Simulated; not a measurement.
Rock-salt MgS, relaxed (plane waves) with several density functionals (semilocal ones, PBE with a D3(BJ) dispersion term, and rVV10 with nonlocal correlation). Each gives its own volume and its own bulk modulus:

```csv
level,V0 (Å³/atom),bulk modulus (GPa),ln V0,ln B0
LDA,16.867,83.22,2.8254,4.4215
PBE-D3(BJ),17.124,81.02,2.8405,4.3947
PBEsol,17.393,78.11,2.8561,4.3581
PBE,17.879,73.96,2.8836,4.3035
rVV10,17.979,74.12,2.8892,4.3057
BLYP,18.496,68.41,2.9176,4.2255
```

Task: Fit a straight line to ln B0 against ln V0. What does it predict for revPBE, whose volume is 18.295 Å³/atom?

Result: With x = ln V0 and y = ln B0: means 2.86873 and 4.33483; Σ(Δx Δy) = -0.01214, Σ(Δx²) = 0.005862, so the slope is -2.07. At x = 2.9066 the line gives y = 4.33483 + (-2.07) × (2.9066 − 2.86873) = 4.2564, or 70.56 GPa. The run with revPBE gives 70.12 GPa, -0.6 % from the line. The rows used scatter about it by up to 1.3 %, while the largest value lies 22 % above the smallest. For comparison, PBE's own equation of state has B′ = 4.1, the slope −d ln B/d ln V at a fixed functional; the two needn't agree, since functionals also differ at one volume.

Measured: 81 GPa (measured, corrected for zero-point motion; as tabulated in Goldzak et al. (2022), arXiv:2208.04865).

The program's density-functional and Hartree–Fock values are scalar-relativistic unless marked +SOC, with PAW data made under PBE.

The program is a first-principles code.
